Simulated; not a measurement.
# AlBH (doublet): inputs that go wrong at distance Al2–H3 = 4.336 Å

4 inputs are run for AlBH (doublet) as typed; the log has to tell whether the result can be used and what must change.

Computed with an electronic-structure code, Gaussian basis. Level: the settings change from run to run.

22 further runs of the same task are left out: 4 for a known fault of the program, 13 that didn't finish, 5 set aside as unsound or not needed.

### Step 1. The geometry

The geometry derives from a PBE0/def2-TZVP stationary point (not a proven minimum). One bond is set to the value named and the two fragments are kept rigid.

3 atoms, charge 0, spin multiplicity 2.

Atoms are counted from 1 here; the program's logs count them from 0.

Bond lengths: B1–Al2 2.077 Å.

Coordinates:

```
B     0.00000   -0.08558    1.56299
Al    0.00000    0.15002   -0.50026
H     0.00000   -3.09796   -3.37280
```

### Step 2. Attempt 1

in.yaml reads:

```yaml
crystal:
  periodic: [false, false, false]
  atoms:
    - {symbol: B, position_ang: [0.000000, -0.085584, 1.562986]}
    - {symbol: Al, position_ang: [0.000000, 0.150021, -0.500263]}
    - {symbol: H, position_ang: [0.000000, -3.097964, -3.372802]}
basis:
  gaussian: {orbitals: def2-SVP}
magnetization: {spin_polarized: false, initial_magnetization: 1}
correlation: {method: fic_mrcisd_q, electrons: outside_noble_gas, active_space: {window: {electrons: 1, orbitals: 2}, states: [{multiplicity: 2, weights: [1, 1, 1]}]}}
```

Started as:

```console
> dft run in.yaml --threads 1 --pin off --events-out ev --progress --plain --max-ram 2393MiB
```

Log:

```text
Functional definition: HF
  name "HF"
  cite "Fock, Z. Phys. 61, 126 (1930) doi:10.1007/BF01340294"
  parent pbe
  exchange = exact_x
  correlation = 0
580 factors; integrals over basis functions are off by at most 1.1e-7 eV
mean field evaluation 1: about -7253.8453 eV, gradient 1.3e1 eV
mean field evaluation 2: about -7253.8506 eV, gradient 1.3e1 eV
mean field evaluation 4: about -7258.0295 eV, gradient 9.4e0 eV
mean field evaluation 8: about -7259.0750 eV, gradient 2.6e0 eV
mean field evaluation 16: about -7259.1437 eV, gradient 8.1e-4 eV
mean field evaluation 32: about -7259.4999 eV, gradient 5.2e-2 eV
mean field evaluation 64: about -7257.4793 eV, gradient 1.1e1 eV
mean field evaluation 96: about -7259.4958 eV, gradient 5.7e-1 eV
mean field evaluation 128: about -7256.9963 eV, gradient 4.5e-1 eV
mean field evaluation 160: about -7259.4959 eV, gradient 2.9e-1 eV
mean field evaluation 192: about -7259.4995 eV, gradient 4.8e-4 eV
mean field evaluation 224: about -7259.1437 eV, gradient 1.1e-3 eV
mean field evaluation 256: about -7259.4995 eV, gradient 8.1e-3 eV
mean field evaluation 288: about -7259.1437 eV, gradient 4.7e-3 eV
mean field evaluation 320: about -7259.1437 eV, gradient 5.0e-4 eV
mean field -7259.50120567 eV, -266.7817486417 hartree, gradient 1.5e-6 eV, S^2 0.750000; 15 other end points of the search recorded, 0 dependent functions left out
reference -7259.50120567 eV, -266.7817486417 hartree; 10, 9 occupied and 27, 28 virtual orbitals, 580 factors
Error: 3 states are sought, and the space of determinants holds 2 states of this symmetry and spin
```

Wall time 1.5 s (1 thread of Arm Neoverse V2, shared host).

**Diagnosis.** The run stopped with an error. It says: «3 states are sought, and the space of determinants holds 2 states of this symmetry and spin». Cure: ask for fewer states or enlarge the space.

### Step 3. Attempt 2

in.yaml reads:

```yaml
crystal:
  periodic: [false, false, false]
  atoms:
    - {symbol: B, position_ang: [0.000000, -0.085584, 1.562986]}
    - {symbol: Al, position_ang: [0.000000, 0.150021, -0.500263]}
    - {symbol: H, position_ang: [0.000000, -3.097964, -3.372802]}
basis:
  gaussian: {orbitals: "6-31G*"}
magnetization: {spin_polarized: false, initial_magnetization: 1}
hamiltonian: {xc: r2scan}
correlation: {method: fic_mrcisd_q, electrons: valence, active_space: {window: {electrons: 3, orbitals: 3}}}
```

Launched as before.

Log:

```text
Error: invalid value for `correlation.active_space`: it starts from restricted Hartree–Fock orbitals; set hamiltonian.xc: hf without magnetization.spin_polarized
```

Wall time 0.03 s (1 thread of Arm Neoverse V2, shared host).

Diagnosis: The run was refused. An active space is asked on a functional's orbitals. To mend it, start from Hartree-Fock.

### Step 4. Attempt 3

in.yaml reads:

```yaml
crystal:
  periodic: [false, false, false]
  atoms:
    - {symbol: B, position_ang: [0.000000, -0.085584, 1.562986]}
    - {symbol: Al, position_ang: [0.000000, 0.150021, -0.500263]}
    - {symbol: H, position_ang: [0.000000, -3.097964, -3.372802]}
basis:
  gaussian: {orbitals: 6-31G}
correlation: {method: sc_nevpt2, electrons: all, active_space: {window: {electrons: 3, orbitals: 3}}}
magnetization: {spin_polarized: true, initial_magnetization: 1}
```

Same command.

Log:

```text
Error: invalid value for `correlation.active_space`: it starts from restricted Hartree–Fock orbitals; set hamiltonian.xc: hf without magnetization.spin_polarized
```

Run time: 0.03 s. Hardware: 1 thread of Arm Neoverse V2, shared host.

Diagnosis: The run was refused. An active space is asked on unrestricted orbitals. To mend it, drop spin_polarized: true.

### Step 5. Attempt 4

in.yaml reads:

```yaml
crystal:
  periodic: [false, false, false]
  atoms:
    - {symbol: B, position_ang: [0.000000, -0.085584, 1.562986]}
    - {symbol: Al, position_ang: [0.000000, 0.150021, -0.500263]}
    - {symbol: H, position_ang: [0.000000, -3.097964, -3.372802]}
basis:
  gaussian: {orbitals: 6-31G}
magnetization: {spin_polarized: false, initial_magnetization: 1}
correlation: {method: mp2, frozen_orbitals: {B: 9}}
```

The command is unchanged.

Log:

```text
Functional definition: HF
  name "HF"
  cite "Fock, Z. Phys. 61, 126 (1930) doi:10.1007/BF01340294"
  parent pbe
  exchange = exact_x
  correlation = 0
Error: "frozen_orbitals" has no count for Al
```

Wall time 0.03 s (1 thread of Arm Neoverse V2, shared host).

**Diagnosis.** The run was refused. The frozen-orbital counts are incomplete or too large. Cure: leave frozen_orbitals out, or give each element a count that its core has.

### Step 6. How the runs ended

```csv
attempt,level,ended,cause,time
1,"MRCISD+Q(1,2)/def2-SVP",stopped by an error,"3 states are sought, and the space of determinants holds 2 states of this symmetry and spin",1.5 s
2,"MRCISD+Q(3,3)/6-31G*",refused,an active space is asked on a functional's orbitals,0.03 s
3,"NEVPT2(3,3)/6-31G",refused,an active space is asked on unrestricted orbitals,0.03 s
4,MP2 on ROHF/6-31G,refused,the frozen-orbital counts are incomplete or too large,0.03 s
```

1 stopped by an error, 3 refused.
